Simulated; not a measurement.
SnTe (rock salt): measured values beside static-lattice DFT from the program (plane waves, PAW), each functional on its own relaxed cell.

Basis and source of the measured values:
- a, V: room temperature; as given in Ayanesh Maiti, Ankita Singh, Kartik K. Iyer et al., Applied Physics Letters (2022), arXiv:2109.01420
- gap: bulk gap, ARPES or transport; rounded; 0 K or low temperature; 4 K; as given in Yoichi Ando, Journal of the Physical Society of Japan (2013), arXiv:1304.5693
- ΔH_f: room temperature; 298 K; as given in Amanda Wang, Ryan Kingsbury, Matthew McDermott et al., Scientific Reports (2021), doi:10.1038/s41598-021-94550-5

```csv
quantity,measured,PBE,r²SCAN
a (Å),___,6.410,6.376
V (Å³/atom),___,32.91,32.40
gap (eV),___,0.05,0.14
ΔH_f (eV/atom),___,-0.29,-0.26
```

Question: Some entries are withheld; supply them.

Answer: 
- a (Å), measured: 6.316
- V (Å³/atom), measured: 31.50
- gap (eV), measured: 0.30
- ΔH_f (eV/atom), measured: -0.31

Where the basis is not the static lattice, differences also hold thermal and zero-point effects, which the calculations leave out.

All cells were relaxed under the symmetry of their starts (and spin orders); stability against distortions was not tested throughout. Spin–orbit coupling is left out wherever it is not named.

Potentials: the earlier of the program's two PAW sets. The files were generated under PBE; for other functionals the program regenerates the frozen cores, and for LDA and PBEsol the local potential too.

The program is a plane-wave DFT code.

Formation energies count from the lowest solids of the elements computed at the same level, not from gases.
